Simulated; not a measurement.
**BF+ (quartet): one geometry, many settings**

What do other methods and options give for BF+ (quartet) at this geometry, and how long do they take?

Computed with an electronic-structure code, Gaussian basis. Level: the settings change from run to run.

8 further runs of the same task are left out: 3 for a known fault of the program, 2 that didn't finish, 3 set aside as unsound or not needed.

## Step 1: The geometry

The geometry is a PBE0/def2-TZVP stationary point (not a proven minimum) of the parent state, kept for this charge and spin.

2 atoms, charge 1, spin multiplicity 4.

Atoms are counted from 1 here; the program's logs count them from 0.

Bond lengths: B1–F2 1.212 Å.

## Step 2: MP2 on ROHF/6-31G

File in.yaml:

```yaml
crystal:
  periodic: [false, false, false]
  atoms:
    - {symbol: B, position_ang: [0.000000, 0.000000, 0.000000]}
    - {symbol: F, position_ang: [0.000000, 0.000000, 1.212300]}
basis:
  gaussian: {orbitals: 6-31G}
total_charge: 1
magnetization: {spin_polarized: false, initial_magnetization: 3}
correlation: {method: mp2, electrons: outside_noble_gas}
accuracy: high
scf: {lower_state_search: light}
output: {forces: true}
```

Run with:

```sh
dft run in.yaml --threads 1 --pin off --events-out ev --progress --plain --max-ram 2393MiB
```

Log:

```text
Functional definition: HF
  name "HF"
  cite "Fock, Z. Phys. 61, 126 (1930) doi:10.1007/BF01340294"
  parent pbe
  exchange = exact_x
  correlation = 0
354 factors; integrals over basis functions are off by at most 2.9e-9 eV
mean field evaluation 1: about -3355.6173 eV, gradient 1.7e1 eV
mean field evaluation 2: about -3355.6339 eV, gradient 1.7e1 eV
mean field evaluation 4: about -3356.7761 eV, gradient 1.4e0 eV
mean field evaluation 8: about -3356.7816 eV, gradient 1.8e-4 eV
mean field evaluation 16: about -3356.8447 eV, gradient 4.4e-1 eV
mean field evaluation 32: about -3356.7815 eV, gradient 1.5e-1 eV
mean field evaluation 64: about -3356.7816 eV, gradient 2.1e-3 eV
mean field evaluation 96: about -3356.7816 eV, gradient 2.5e-8 eV
mean field evaluation 128: about -3356.7816 eV, gradient 2.7e-5 eV
mean field -3357.15572737 eV, -123.3731974191 hartree, gradient 1.3e-8 eV, S^2 3.750000; 9 other end points of the search recorded, 0 dependent functions left out
mean field evaluation 160: about -3357.1938 eV, gradient 8.7e-3 eV
2 core orbitals not correlated: weight in the atoms' cores, before any rotation towards them, 1.000 or more for the frozen orbitals, at most 0.000 for the correlated occupied ones
reference -3357.15572737 eV, -123.3731974191 hartree; 6, 3 occupied and 10, 13 virtual orbitals, 354 factors
second order -2.33373075 eV of doubles, -0.01897843 eV of singles
the calculation of the forces begins
Total energy: -3359.50843655 eV, -123.4596578866 hartree
Atom 0 at     0.000000     0.000000     0.000000 Å, force     0.000000    -0.000000   -20.442970 eV/Å
Atom 1 at     0.000000     0.000000     1.212300 Å, force    -0.000000     0.000000    20.442970 eV/Å
Dipole moment:    -0.000000    -0.000000    -0.102735 e Å
```

Run time: 0.33 s. Hardware: 1 thread of Arm Neoverse V2, shared host.

## Step 3: CCSD(T) on UHF/def2-mTZVP

File in.yaml:

```yaml
crystal:
  periodic: [false, false, false]
  atoms:
    - {symbol: B, position_ang: [0.000000, 0.000000, 0.000000]}
    - {symbol: F, position_ang: [0.000000, 0.000000, 1.212300]}
basis:
  gaussian: {orbitals: def2-mTZVP, point_charges: [{charge: 1.00, position_ang: [3.971, -0.866, 0.670]}]}
total_charge: 1
magnetization: {spin_polarized: true, initial_magnetization: 3}
correlation: {method: ccsd_t, electrons: all}
```

Launched as before.

Log:

```text
Functional definition: HF
  name "HF"
  cite "Fock, Z. Phys. 61, 126 (1930) doi:10.1007/BF01340294"
  parent pbe
  exchange = exact_x
  correlation = 0
323 factors; integrals over basis functions are off by at most 7.6e-4 eV
mean field evaluation 1: about -3354.5542 eV, gradient 1.9e1 eV
mean field evaluation 2: about -3354.5595 eV, gradient 1.9e1 eV
mean field evaluation 4: about -3356.1331 eV, gradient 2.2e0 eV
mean field evaluation 8: about -3356.1841 eV, gradient 7.3e-2 eV
mean field evaluation 16: about -3356.5122 eV, gradient 2.2e-1 eV
mean field evaluation 32: about -3356.5249 eV, gradient 1.6e-6 eV
mean field evaluation 64: about -3356.5132 eV, gradient 5.4e-2 eV
mean field evaluation 96: about -3356.4452 eV, gradient 2.2e-6 eV
mean field evaluation 128: about -3356.0072 eV, gradient 4.5e-1 eV
mean field evaluation 160: about -3356.5244 eV, gradient 4.0e-2 eV
mean field evaluation 192: about -3356.1826 eV, gradient 1.3e-3 eV
mean field evaluation 224: about -3353.6098 eV, gradient 2.9e-1 eV
mean field evaluation 256: about -3356.4447 eV, gradient 4.4e-2 eV
mean field evaluation 288: about -3356.0001 eV, gradient 7.8e-3 eV
mean field evaluation 320: about -3353.6097 eV, gradient 1.1e-3 eV
mean field evaluation 352: about -3356.0187 eV, gradient 8.3e-1 eV
mean field evaluation 384: about -3353.6103 eV, gradient 7.9e-2 eV
mean field evaluation 416: about -3355.9999 eV, gradient 1.7e-3 eV
mean field evaluation 448: about -3353.7352 eV, gradient 3.1e-1 eV
mean field evaluation 480: about -3356.1826 eV, gradient 3.6e-4 eV
mean field evaluation 512: about -3353.6099 eV, gradient 2.1e-1 eV
mean field -3356.52485508 eV, -123.3500132898 hartree, gradient 1.4e-6 eV, S^2 3.753156; 18 other end points of the search recorded, 0 dependent functions left out
determinant -3356.52485508 eV, -123.3500132898 hartree, with singles and doubles -3361.98399773 eV, -123.5506330818 hartree
determinant -3356.44515127 eV, -123.3470842288 hartree, with singles and doubles -3361.90671322 eV, -123.5477929286 hartree
determinant -3356.18260059 eV, -123.3374356695 hartree, with singles and doubles -3361.61994207 eV, -123.5372542833 hartree
determinant -3355.99992445 eV, -123.3307224450 hartree, with singles and doubles -3361.43801042 eV, -123.5305684185 hartree
determinant -3353.73519823 eV, -123.2474952917 hartree, with singles and doubles -3359.23362938 eV, -123.4495589095 hartree
determinant -3353.60971682 eV, -123.2428839350 hartree, with singles and doubles -3359.11195468 eV, -123.4450874468 hartree
determinant -3356.52485508 eV, -123.3500132898 hartree, with singles and doubles -3362.05994268 eV, -123.5534240075 hartree
determinant -3356.44515127 eV, -123.3470842288 hartree, with singles and doubles -3361.98384639 eV, -123.5506275204 hartree
determinant -3356.18260059 eV, -123.3374356695 hartree, with singles and doubles -3361.68264954 eV, -123.5395587402 hartree
determinant -3355.99992445 eV, -123.3307224450 hartree, with singles and doubles -3361.50236779 eV, -123.5329335083 hartree
reference -3356.52485508 eV, -123.3500132898 hartree; 8, 5 occupied and 30, 33 virtual orbitals, 323 factors
second order -5.08159034 eV of doubles, -0.00000000 eV of singles
cycle   1  -5.53508706 eV  change    5.4e-7 eV  update   1.6e-6
perturbative correction -0.09814243 eV, -0.0036066677 hartree
Total energy: -3362.15808457 eV, -123.5570306552 hartree
```

Wall time 4.7 s (1 thread of Arm Neoverse V2, shared host).

From the report: ⟨S²⟩ of the determinant 3.753 (pure quartet: 3.75); correlation -5.6332 eV; T1 0.008; largest double amplitude 0.09.

## Step 4: FCI states/STO-3G

File in.yaml:

```yaml
crystal:
  periodic: [false, false, false]
  atoms:
    - {symbol: B, position_ang: [0.000000, 0.000000, 0.000000]}
    - {symbol: F, position_ang: [0.000000, 0.000000, 1.212300]}
basis:
  gaussian: {orbitals: STO-3G}
total_charge: 1
magnetization: {spin_polarized: false, initial_magnetization: 3}
correlation: {active_space: {window: {electrons: 9, orbitals: 8}, states: [{multiplicity: 4, weights: [1, 1, 1]}], fixed_orbitals: true}}
scf: {lower_state_search: off}
```

Same command.

Log:

```text
Functional definition: HF
  name "HF"
  cite "Fock, Z. Phys. 61, 126 (1930) doi:10.1007/BF01340294"
  parent pbe
  exchange = exact_x
  correlation = 0
these checks for a lower state are left out or cut short: stability, starts, cluster_reference, orbital_swaps, neighbouring_geometries, increment
149 factors; integrals over basis functions are off by at most 3.3e-8 eV
mean field evaluation 1: about -3313.7918 eV, gradient 7.2e0 eV
mean field evaluation 2: about -3313.8395 eV, gradient 7.2e0 eV
mean field evaluation 4: about -3314.2862 eV, gradient 1.3e-1 eV
mean field evaluation 8: about -3314.2863 eV, gradient 1.3e-5 eV
mean field -3314.28634059 eV, -121.7977765126 hartree, gradient 1.5e-6 eV, S^2 3.750000; 0 other end points of the search recorded, 0 dependent functions left out
reference -3314.28634059 eV, -121.7977765126 hartree; 8, 5 occupied and 2, 5 virtual orbitals, 149 factors
state -3315.43919689 eV, -121.8401432004 hartree
state -3314.87094345 eV, -121.8192602716 hartree
state -3314.87094345 eV, -121.8192602716 hartree
Total energy: -3315.06036126 eV, -121.8262212479 hartree
Checks for a lower state left out: stability, starts, cluster_reference, orbital_swaps, neighbouring_geometries, increment
```

Wall time 0.12 s (1 thread of Arm Neoverse V2, shared host).

## Step 5: CASSCF(3,5)/cc-pVDZ

File in.yaml:

```yaml
crystal:
  periodic: [false, false, false]
  atoms:
    - {symbol: B, position_ang: [0.000000, 0.000000, 0.000000]}
    - {symbol: F, position_ang: [0.000000, 0.000000, 1.212300]}
basis:
  gaussian: {orbitals: cc-pVDZ}
total_charge: 1
magnetization: {spin_polarized: false, initial_magnetization: 3}
correlation: {active_space: {window: {electrons: 3, orbitals: 5}}}
```

Same command.

Log:

```text
Functional definition: HF
  name "HF"
  cite "Fock, Z. Phys. 61, 126 (1930) doi:10.1007/BF01340294"
  parent pbe
  exchange = exact_x
  correlation = 0
260 factors; integrals over basis functions are off by at most 4.6e-4 eV
mean field evaluation 1: about -3356.6973 eV, gradient 1.8e1 eV
mean field evaluation 2: about -3356.6994 eV, gradient 1.8e1 eV
mean field evaluation 4: about -3357.9505 eV, gradient 1.4e0 eV
mean field evaluation 8: about -3357.9569 eV, gradient 1.1e-4 eV
mean field evaluation 16: about -3358.3657 eV, gradient 4.0e-1 eV
mean field evaluation 32: about -3356.8985 eV, gradient 9.9e0 eV
mean field evaluation 64: about -3357.9569 eV, gradient 2.6e-6 eV
mean field evaluation 96: about -3357.9569 eV, gradient 2.4e-2 eV
mean field -3358.36648609 eV, -123.4176919811 hartree, gradient 2.3e-6 eV, S^2 3.750000; 9 other end points of the search recorded, 0 dependent functions left out
reference -3358.36648609 eV, -123.4176919811 hartree; 8, 5 occupied and 20, 23 virtual orbitals, 260 factors
state -3358.41218535 eV, -123.4193713982 hartree
Total energy: -3358.41218535 eV, -123.4193713982 hartree
```

Wall time 0.48 s (1 thread of Arm Neoverse V2, shared host).

From the report: 10 determinants; active occupations 1.00, 1.00, 1.00, 0.00, 0.00.

## Step 6: CCSD(T) on ROHF/STO-3G

File in.yaml:

```yaml
crystal:
  periodic: [false, false, false]
  atoms:
    - {symbol: B, position_ang: [0.000000, 0.000000, 0.000000]}
    - {symbol: F, position_ang: [0.000000, 0.000000, 1.212300]}
basis:
  gaussian: {orbitals: STO-3G, point_charges: [{charge: 0.50, position_ang: [3.683, 0.069, 0.391]}]}
total_charge: 1
magnetization: {spin_polarized: false, initial_magnetization: 3}
correlation: {method: ccsd_t, electrons: all}
output: {forces: true}
```

The command is unchanged.

Log:

```text
Functional definition: HF
  name "HF"
  cite "Fock, Z. Phys. 61, 126 (1930) doi:10.1007/BF01340294"
  parent pbe
  exchange = exact_x
  correlation = 0
134 factors; integrals over basis functions are off by at most 4.2e-5 eV
mean field evaluation 1: about -3311.9017 eV, gradient 7.2e0 eV
mean field evaluation 2: about -3311.9496 eV, gradient 7.2e0 eV
mean field evaluation 4: about -3312.3949 eV, gradient 1.3e-1 eV
mean field evaluation 8: about -3312.3951 eV, gradient 1.7e-2 eV
mean field evaluation 16: about -3312.7650 eV, gradient 4.5e-2 eV
mean field evaluation 32: about -3312.3552 eV, gradient 1.3e-1 eV
mean field evaluation 64: about -3312.4273 eV, gradient 1.1e0 eV
mean field evaluation 96: about -3312.2994 eV, gradient 3.4e-6 eV
mean field evaluation 128: about -3312.7583 eV, gradient 4.0e-2 eV
mean field evaluation 160: about -3310.1303 eV, gradient 1.7e0 eV
mean field evaluation 192: about -3312.7253 eV, gradient 2.0e-2 eV
mean field evaluation 224: about -3310.1380 eV, gradient 1.2e0 eV
mean field evaluation 256: about -3312.2994 eV, gradient 6.6e-4 eV
mean field evaluation 288: about -3312.3950 eV, gradient 2.3e-2 eV
mean field evaluation 320: about -3312.7675 eV, gradient 9.5e-2 eV
mean field evaluation 352: about -3310.1460 eV, gradient 1.4e-2 eV
mean field -3312.76690114 eV, -121.7419381427 hartree, gradient 1.3e-8 eV, S^2 3.750000; 19 other end points of the search recorded, 0 dependent functions left out
mean field evaluation 384: about -3312.7788 eV, gradient 1.0e-2 eV
mean field evaluation 416: about -3312.7394 eV, gradient 1.6e-2 eV
mean field evaluation 448: about -3312.7789 eV, gradient 1.5e-2 eV
determinant -3312.76690114 eV, -121.7419381427 hartree, with singles and doubles -3313.25502599 eV, -121.7598764003 hartree
determinant -3312.72531736 eV, -121.7404099671 hartree, with singles and doubles -3313.21312148 eV, -121.7583364380 hartree
determinant -3312.39498303 eV, -121.7282704043 hartree, with singles and doubles -3312.82725928 eV, -121.7441562634 hartree
determinant -3312.29943999 eV, -121.7247592626 hartree, with singles and doubles -3312.73127701 eV, -121.7406289801 hartree
determinant -3310.21399052 eV, -121.6481204080 hartree, with singles and doubles -3310.61385642 eV, -121.6628152087 hartree
determinant -3310.14593201 eV, -121.6456193039 hartree, with singles and doubles -3310.54674056 eV, -121.6603487465 hartree
determinant -3312.76690114 eV, -121.7419381427 hartree, with singles and doubles -3313.40854470 eV, -121.7655181087 hartree
determinant -3312.72531736 eV, -121.7404099671 hartree, with singles and doubles -3313.39444711 eV, -121.7650000319 hartree
determinant -3312.39498303 eV, -121.7282704043 hartree, with singles and doubles -3312.88726549 eV, -121.7463614513 hartree
determinant -3312.29943999 eV, -121.7247592626 hartree, with singles and doubles -3312.83872777 eV, -121.7445777229 hartree
mean field evaluation 480: about -3312.7669 eV, gradient 1.8e-4 eV
reference -3312.76690114 eV, -121.7419381427 hartree; 8, 5 occupied and 2, 5 virtual orbitals, 134 factors
second order -0.33921679 eV of doubles, -0.00911061 eV of singles
cycle   1  -0.64164262 eV  change    9.4e-7 eV  update   4.6e-6
cycle   2  -0.64164202 eV  change    6.0e-7 eV  update   3.9e-6
cycle   3  -0.64164131 eV  change    7.1e-7 eV  update   2.2e-6
cycle   4  -0.64164057 eV  change    7.3e-7 eV  update   1.2e-6
cycle   5  -0.64163975 eV  change    8.2e-7 eV  update   8.8e-7
cycle   6  -0.64163907 eV  change    6.8e-7 eV  update   7.8e-7
cycle   7  -0.64163954 eV  change   -4.7e-7 eV  update   8.0e-7
cycle   8  -0.64163923 eV  change    3.1e-7 eV  update   7.9e-7
cycle   9  -0.64163727 eV  change    2.0e-6 eV  update   7.3e-7
cycle  10  -0.64163566 eV  change    1.6e-6 eV  update   6.5e-7
cycle  11  -0.64163572 eV  change   -6.3e-8 eV  update   6.3e-7
cycle  12  -0.64163691 eV  change   -1.2e-6 eV  update   5.8e-7
cycle  13  -0.64163780 eV  change   -9.0e-7 eV  update   6.7e-7
cycle  14  -0.64163795 eV  change   -1.5e-7 eV  update   6.8e-7
cycle  15  -0.64163788 eV  change    7.3e-8 eV  update   7.3e-7
cycle  16  -0.64163831 eV  change   -4.4e-7 eV  update   7.0e-7
cycle  17  -0.64163846 eV  change   -1.4e-7 eV  update   7.8e-7
cycle  18  -0.64163860 eV  change   -1.4e-7 eV  update   7.6e-7
cycle  19  -0.64163865 eV  change   -5.1e-8 eV  update   7.2e-7
cycle  20  -0.64163859 eV  change    6.0e-8 eV  update   7.2e-7
cycle  21  -0.64163917 eV  change   -5.8e-7 eV  update   7.0e-7
cycle  22  -0.64163935 eV  change   -1.8e-7 eV  update   7.9e-7
cycle  23  -0.64163791 eV  change    1.4e-6 eV  update   7.6e-7
cycle   1  -0.64163640 eV  update   5.9e-7
cycle   2  -0.64163607 eV  change    3.3e-7 eV  update   5.6e-7
cycle   3  -0.64163491 eV  change    1.2e-6 eV  update   5.2e-7
cycle   4  -0.64163046 eV  change    4.5e-6 eV  update   4.5e-7
cycle   5  -0.64162925 eV  change    1.2e-6 eV  update   2.4e-7
cycle   6  -0.64162824 eV  change    1.0e-6 eV  update   1.8e-7
cycle   7  -0.64162778 eV  change    4.6e-7 eV  update   1.0e-7
cycle   8  -0.64162765 eV  change    1.3e-7 eV  update   4.9e-8
cycle   9  -0.64162762 eV  change    2.6e-8 eV  update   2.6e-8
cycle  10  -0.64162762 eV  change    3.3e-9 eV  update   1.6e-8
cycle  11  -0.64162761 eV  change    6.7e-9 eV  update   8.4e-9
perturbative correction -0.07619942 eV, -0.0028002772 hartree
WARN: these amplitudes may be one of several solutions (largest doubles amplitude 0.64, level shift 0.00 eV)
the calculation of the forces begins
Total energy: -3313.48472818 eV, -121.7683177999 hartree
Atom 0 at     0.000000     0.000000     0.000000 Å, force    -0.209228    -0.003920   -20.115987 eV/Å
Atom 1 at     0.000000     0.000000     1.212300 Å, force    -0.305097    -0.005716    20.161811 eV/Å
Dipole moment:    -0.018206    -0.000341    -0.072365 e Å
```

It took 0.72 s on 1 thread of Arm Neoverse V2, shared host.

From the report: correlation -0.7178 eV; T1 0.009; largest double amplitude 0.64. The report flags that the cluster equations may have other roots.

## Step 7: CCSD(T)/STO-3G

File in.yaml:

```yaml
crystal:
  periodic: [false, false, false]
  atoms:
    - {symbol: B, position_ang: [0.000000, 0.000000, 0.000000]}
    - {symbol: F, position_ang: [0.000000, 0.000000, 1.212300]}
basis:
  gaussian: {orbitals: STO-3G}
total_charge: 1
magnetization: {spin_polarized: false, initial_magnetization: 3}
hamiltonian: {xc: {name: B3LYP}, pseudopotentials: {relativity: none}}
correlation: {method: ccsd_t, electrons: all, diis_vectors: 2}
```

Same command.

Log:

```text
Functional definition: B3LYP
  name "B3LYP"
  cite "Stephens, Devlin, Chabalowski & Frisch, J. Phys. Chem. 98, 11623 (1994) doi:10.1021/j100096a001"
  cite "Becke, Phys. Rev. A 38, 3098 (1988) doi:10.1103/PhysRevA.38.3098"
  cite "Lee, Yang & Parr, Phys. Rev. B 37, 785 (1988) doi:10.1103/PhysRevB.37.785"
  cite "Vosko, Wilk & Nusair, Can. J. Phys. 58, 1200 (1980) doi:10.1139/p80-159"
  parameter a0 = 0.2
  parameter ax = 0.72
  parameter ac = 0.81
  exchange = (1 - a0 - ax)*slater_x + ax*b88_x + a0*exact_x
  correlation = (1 - ac)*vwn_rpa_c + ac*lyp_c
134 factors; integrals over basis functions are off by at most 4.2e-5 eV
mean field evaluation 1: about -3324.5513 eV, gradient 4.2e0 eV
mean field evaluation 2: about -3324.5576 eV, gradient 4.2e0 eV
mean field evaluation 4: about -3324.6490 eV, gradient 2.4e-1 eV
mean field evaluation 8: about -3324.6492 eV, gradient 8.4e-4 eV
mean field evaluation 16: about -3325.0751 eV, gradient 1.2e-3 eV
mean field evaluation 32: about -3325.0730 eV, gradient 1.8e-1 eV
mean field -3325.07513858 eV, -122.1942575260 hartree, gradient 5.5e-6 eV, S^2 3.750000; 4 other end points of the search recorded, 0 dependent functions left out
mean field evaluation 64: about -3314.7007 eV, gradient 3.1e-3 eV
reference -3314.57814174 eV, -121.8085000070 hartree; 8, 5 occupied and 2, 5 virtual orbitals, 134 factors
second order -0.40632718 eV of doubles, -0.09886631 eV of singles
cycle   1  -0.52466849 eV  change   -2.4e-2 eV  update   2.4e-2
cycle   2  -0.55948037 eV  change   -3.5e-2 eV  update   1.2e-2
cycle   3  -0.57302896 eV  change   -1.4e-2 eV  update   8.7e-3
cycle   4  -0.57796671 eV  change   -4.9e-3 eV  update   7.7e-3
cycle   5  -0.58433973 eV  change   -6.4e-3 eV  update   7.5e-3
cycle   6  -0.59658066 eV  change   -1.2e-2 eV  update   7.4e-3
cycle   7  -0.64171649 eV  change   -4.5e-2 eV  update   7.1e-3
cycle   8  -0.73958448 eV  change   -9.8e-2 eV  update   5.7e-3
cycle   9  -0.74040438 eV  change   -8.2e-4 eV  update   1.9e-3
cycle  10  -0.75882097 eV  change   -1.8e-2 eV  update   1.1e-3
cycle  11  -0.75619446 eV  change    2.6e-3 eV  update   3.6e-4
cycle  12  -0.75515369 eV  change    1.0e-3 eV  update   1.8e-4
cycle  13  -0.75543317 eV  change   -2.8e-4 eV  update   5.8e-5
cycle  14  -0.75560060 eV  change   -1.7e-4 eV  update   3.1e-5
cycle  15  -0.75561388 eV  change   -1.3e-5 eV  update   2.1e-5
cycle  16  -0.75557224 eV  change    4.2e-5 eV  update   1.6e-5
cycle  17  -0.75541404 eV  change    1.6e-4 eV  update   1.3e-5
cycle  18  -0.75538194 eV  change    3.2e-5 eV  update   4.5e-6
cycle  19  -0.75537385 eV  change    8.1e-6 eV  update   2.1e-6
perturbative correction -0.08940004 eV, -0.0032853909 hartree
WARN: these amplitudes may be one of several solutions (largest doubles amplitude 0.69, level shift 0.00 eV)
Total energy: -3315.42291562 eV, -121.8395448748 hartree
```

Wall time 0.72 s (1 thread of Arm Neoverse V2, shared host).

From the report: correlation -0.8448 eV; T1 0.007; largest double amplitude 0.69. The orbitals are Kohn-Sham ones, so correlation energy and T1 don't compare with those on Hartree-Fock orbitals. The report flags that the cluster equations may have other roots.

## Step 8: CASCI(3,4)/def2-SVP

File in.yaml:

```yaml
crystal:
  periodic: [false, false, false]
  atoms:
    - {symbol: B, position_ang: [0.000000, 0.000000, 0.000000]}
    - {symbol: F, position_ang: [0.000000, 0.000000, 1.212300]}
basis:
  gaussian: {orbitals: def2-SVP}
total_charge: 1
magnetization: {spin_polarized: false, initial_magnetization: 3}
correlation: {active_space: {window: {electrons: 3, orbitals: 4}, fixed_orbitals: true, states: [{multiplicity: 4, weights: [0.5, 1]}]}}
```

Same command.

Log:

```text
Functional definition: HF
  name "HF"
  cite "Fock, Z. Phys. 61, 126 (1930) doi:10.1007/BF01340294"
  parent pbe
  exchange = exact_x
  correlation = 0
466 factors; integrals over basis functions are off by at most 1.5e-7 eV
mean field evaluation 1: about -3353.9282 eV, gradient 1.8e1 eV
mean field evaluation 2: about -3353.9319 eV, gradient 1.8e1 eV
mean field evaluation 4: about -3355.1523 eV, gradient 1.4e0 eV
mean field evaluation 8: about -3355.1584 eV, gradient 1.7e-4 eV
mean field evaluation 16: about -3355.5640 eV, gradient 4.0e-1 eV
mean field evaluation 32: about -3355.1584 eV, gradient 1.8e-6 eV
mean field evaluation 64: about -3355.1581 eV, gradient 3.4e-1 eV
mean field evaluation 96: about -3355.1584 eV, gradient 8.5e-5 eV
mean field -3355.56549343 eV, -123.3147573995 hartree, gradient 1.9e-6 eV, S^2 3.750000; 9 other end points of the search recorded, 0 dependent functions left out
reference -3355.56549343 eV, -123.3147573995 hartree; 8, 5 occupied and 20, 23 virtual orbitals, 466 factors
state -3355.56549343 eV, -123.3147573995 hartree
state -3353.83225344 eV, -123.2510620047 hartree
Total energy: -3354.41000010 eV, -123.2722938030 hartree
```

Wall time 0.27 s (1 thread of Arm Neoverse V2, shared host).


[end of part 1 of 2]
